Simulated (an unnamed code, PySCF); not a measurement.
For diamond, PBE (PySCF, GTH pseudopotentials, Gaussian basis) gives:

* **equilibrium lattice constant a**: 3.572 Å
* **bulk modulus**: 435 GPa

Q: What does Hartree–Fock in the unnamed code (plane waves, hard PAW) give for the same quantities?

A: 
- lattice constant a: 3.549 Å (shrinks by 0.6 %)
- bulk modulus: 498 GPa (increases by 14 %)

For comparison: lattice constant a 3.553 Å (measured, static lattice: zero-point anharmonic expansion removed, our sources range from 3.543 to 3.555; as tabulated in Mejia-Rodriguez and Trickey (2018), arXiv:1807.09216); bulk modulus 455 GPa (measured, 0 K value with the zero-point phonon effect removed; as tabulated in Mejia-Rodriguez and Trickey (2018), arXiv:1807.09216).

Changes are worked out from the printed values.

Unless a cell is named, each level is at its own relaxed cell (PBE 5.70, Hartree–Fock 5.59 Å³/atom).

The unnamed code is a quantum-chemistry and plane-wave program.
